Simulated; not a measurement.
According to the unnamed program at the PBE level (PAW), LuIr₂ in the cubic Laves (MgCu2 type) structure (Fd-3m) relaxes to a = 7.515 Å. Its formation energy from the elements is -0.79 eV/atom, with no fitted shifts.

Electronic character: metallic (no gap).

Measured, for comparison: ΔH_f (eV/atom) -0.74 [room temperature; 298 K; as given in Amanda Wang, Ryan Kingsbury, Matthew McDermott et al., Scientific Reports (2021), doi:10.1038/s41598-021-94550-5] against -0.79. The calculation is for a static lattice.

The workflow started from a Materials Project entry (that database holds measured and hypothetical structures alike); the Crystallography Open Database files this formula in space group No. 227, but the cells were not matched. Whether it is the stable phase at ambient conditions was not checked. The cell was relaxed with PBE under the symmetry of its start; its stability against distortions is not shown here. No spin polarisation was allowed. The references are the lowest solids computed at this level, not always the standard phases. Scalar-relativistic: spin–orbit coupling is off unless named, which matters more the heavier the elements.

Potentials: the later of the program's two PAW sets.
